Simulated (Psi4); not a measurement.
**N2O (nitrous oxide): TPSS/cc-pVTZ**

What is the energy change on altering one bond length of N2O (nitrous oxide) at TPSS/cc-pVTZ? 

Program for the calculation: Psi4 1.11.

8 further runs of the same task are left out: 6 that didn't finish, 2 set aside as unsound or not needed.

**The experiment to reproduce.**

NIST CCCBDB quotes, for the gas: dipole moment 0.17 D.

The results are compared with them further down.

### 1 The molecule

The species is N2O (3 atoms), meant as a singlet with charge 0. As SMILES, `N#[N+][O-]`. The shape is that of a PBE0-D4/def2-TZVP optimisation.

Bond lengths: N1–N2 1.118 Å, N2–O3 1.174 Å. Angles: N1–N2–O3 180.0°.

### 2 A single-point energy at TPSS/cc-pVTZ

The input, n2o.json:

```json
{
 "schema_name": "qcschema_input",
 "schema_version": 1,
 "molecule": {
  "schema_name": "qcschema_molecule",
  "schema_version": 2,
  "symbols": ["N", "N", "O"],
  "geometry": [-0.96697286, 1.89218277, -0.31728502, -0.0158737, 0.03118048, -0.00529123, 0.98284656, -1.92336325, 0.32257625],
  "molecular_charge": 0,
  "molecular_multiplicity": 1,
  "fix_symmetry": "c1"
 },
 "driver": "energy",
 "model": {
  "method": "tpss",
  "basis": "cc-pVTZ"
 },
 "keywords": {
  "puream": true,
  "e_convergence": 1e-09,
  "d_convergence": 1e-08,
  "scf_type": "pk",
  "dft_radial_points": 99,
  "dft_spherical_points": 590
 }
}
```

The run is started by

```bash
$ psi4 --qcschema n2o.json -n 1 --memory 1600MB
```

stdout (excerpt; [...] marks lines left out):

```text
[...]
  Running in c1 symmetry.
[...]
  Nuclear repulsion =   61.347861697462967
[...]
  Multiplicity = 1
[...]
  Nalpha       = 11
  Nbeta        = 11
[...]
    Number of basis functions: 90
[...]
   @RKS iter   1:  -184.65976527755925   -6.58512e-02   6.26349e-03 DIIS/ADIIS
[...]
   @RKS iter  11:  -184.77102225385005   -2.47269e-12   5.39326e-10 DIIS
[...]
    Orbital Energies [Eh]
    ---------------------
    Doubly Occupied:
       1A    -18.982706     2A    -14.313860     3A    -14.184840
       4A     -1.176555     5A     -1.018793     6A     -0.553708
       7A     -0.517867     8A     -0.517867     9A     -0.425354
      10A     -0.305664    11A     -0.305664
[...]
  @RKS Final Energy:  -184.77102225385005
   => Energetics <=
    Nuclear Repulsion Energy =             61.3478616974629674
    One-Electron Energy =                -372.3188431655316322
    Two-Electron Energy =                 148.5629287285537146
    DFT Exchange-Correlation Energy =     -22.3629695143351199
    Empirical Dispersion Energy =           0.0000000000000000
    VV10 Nonlocal Energy =                  0.0000000000000000
    Total Energy =                       -184.7710222538500489
[...]
 Multipole Moments:
 ------------------------------------------------------------------------------------
     Multipole            Electronic (a.u.)      Nuclear  (a.u.)        Total (a.u.)
 ------------------------------------------------------------------------------------
 L = 1.  Multiply by 2.5417464519 to convert [e a0] to [Debye]
 Dipole X            :          0.0000172           -0.0000005            0.0000168
 Dipole Y            :          0.0000211           -0.0000006            0.0000206
 Dipole Z            :         -0.0529256           -0.0089621           -0.0618877
 Magnitude           :                                                    0.0618877
[...]
```

The result, in JSON:

```text
{
 "driver": "energy",
 "model": {
  "method": "tpss",
  "basis": "cc-pVTZ"
 },
 "success": true,
 "return_result": -184.77102225385005,
 "properties": {
  "calcinfo_nbasis": 90,
  "calcinfo_nmo": 90,
  "calcinfo_nalpha": 11,
  "calcinfo_nbeta": 11,
  "calcinfo_natom": 3,
  "nuclear_repulsion_energy": 61.34786169746297,
  "return_energy": -184.77102225385005,
  "scf_one_electron_energy": -372.31884316553163,
  "scf_two_electron_energy": 148.56292872855371,
  "scf_xc_energy": -22.36296951433512,
  "scf_dipole_moment": [1.6766462358774058e-05, 2.0559743618027625e-05, -0.0618877383293317],
  "scf_total_energy": -184.77102225385005,
  "scf_iterations": 11
 }
}
```

It took 20 s on 1 thread of AMD EPYC 7R43 (Zen 3), shared host; peak memory 0.83 GiB.

### 3 The distorted shape: energy and forces at TPSS/cc-pVTZ

The input, input.in:

```
memory 1.6 GB

molecule {
  0 1
  N     -1.145919     2.242498    -0.376106
  N     -0.642619     1.257698    -0.211006
  O      0.520100    -1.017800     0.170700
  units angstrom
  symmetry c1
  no_reorient
  no_com
}

set globals {
  puream               true
  e_convergence        1e-09
  d_convergence        1e-06
  scf_type             pk
  dft_radial_points    99
  dft_spherical_points 590
  level_shift          0.3
  level_shift_cutoff   1e-09
  maxiter              150
}

gradient('tpss/cc-pVTZ')
```

The run is started by

```bash
$ psi4 -i input.in -o input.out -n 1
```

input.out (excerpt; [...] marks lines left out):

```text
[...]
  Running in c1 symmetry.
[...]
  Nuclear repulsion =   42.663102517428712
[...]
  Multiplicity = 1
[...]
  Nalpha       = 11
  Nbeta        = 11
[...]
    Number of basis functions: 90
[...]
   @RKS iter   1:  -184.51450251825025   -6.71617e-01   4.72183e-03 ADIIS/DIIS/SHIFT
[...]
   @RKS iter  17:  -184.58493900056814   -9.05231e-10   2.53178e-07 DIIS/SHIFT
[...]
    Orbital Energies [Eh]
    ---------------------
    Doubly Occupied:
       1A    -18.997499     2A    -14.239829     3A    -14.234144
       4A     -1.069482     5A     -0.857756     6A     -0.541106
       7A     -0.446100     8A     -0.446100     9A     -0.410963
      10A     -0.281888    11A     -0.281888
[...]
  @RKS Final Energy:  -184.58493900056814
   => Energetics <=
    Nuclear Repulsion Energy =             42.6631025174287117
    One-Electron Energy =                -335.7269314856590654
    Two-Electron Energy =                 130.5946146545579154
    DFT Exchange-Correlation Energy =     -22.1157246868956747
    Empirical Dispersion Energy =           0.0000000000000000
    VV10 Nonlocal Energy =                  0.0000000000000000
    Total Energy =                       -184.5849390005681414
[...]
 Multipole Moments:
 ------------------------------------------------------------------------------------
     Multipole            Electronic (a.u.)      Nuclear  (a.u.)        Total (a.u.)
 ------------------------------------------------------------------------------------
 L = 1.  Multiply by 2.5417464519 to convert [e a0] to [Debye]
 Dipole X            :         15.5843157          -15.7961564           -0.2118408
 Dipole Y            :        -30.4994075           30.9139768            0.4145693
 Dipole Z            :          5.1162209           -5.1857562           -0.0695353
 Magnitude           :                                                    0.4707222
[...]
  -Total Gradient:
     Atom            X                  Y                   Z
    ------   -----------------  -----------------  -----------------
       1       -0.021320673388     0.041717406955    -0.006993611158
       2        0.014781937725    -0.028920578623     0.004846885785
       3        0.006539453121    -0.012798235938     0.002146963344
[...]
```

It took 28 s on 1 thread of AMD EPYC 7R43 (Zen 3), shared host; peak memory 0.77 GiB.

### 4 Summary of results

Level: TPSS/cc-pVTZ.

| quantity | value |
| --- | --- |
| first shape: total energy | -184.77102 Eh |
| first shape: dipole moment | 0.16 D |
| first shape: HOMO energy | -8.32 eV |
| first shape: LUMO energy | -1.07 eV |
| first shape: HOMO–LUMO gap | 7.25 eV |
| distorted shape: total energy | -184.58494 Eh |
| distorted shape: dipole moment | 1.20 D |
| distorted shape: HOMO energy | -7.67 eV |
| distorted shape: largest force on an atom | 2.436 eV/Å |
| energy change with the N2–O3 bond stretched from 1.174 to 2.584 Å | 5.064 eV |

One bond (distorted shape) is far stretched, which a spin-restricted single reference describes badly; a broken-symmetry solution may lie lower. With the N2–O3 bond stretched from 1.174 to 2.584 Å the energy rises by 5.06 eV (117 kcal/mol). The first shape isn't relaxed at this level, so the change isn't measured from a minimum. A restricted reference can't describe the breaking bond well at this length. Experiment gives 0.17 D for the dipole moment (NIST CCCBDB), so the computed value is 0.01 D (7 %) too low.
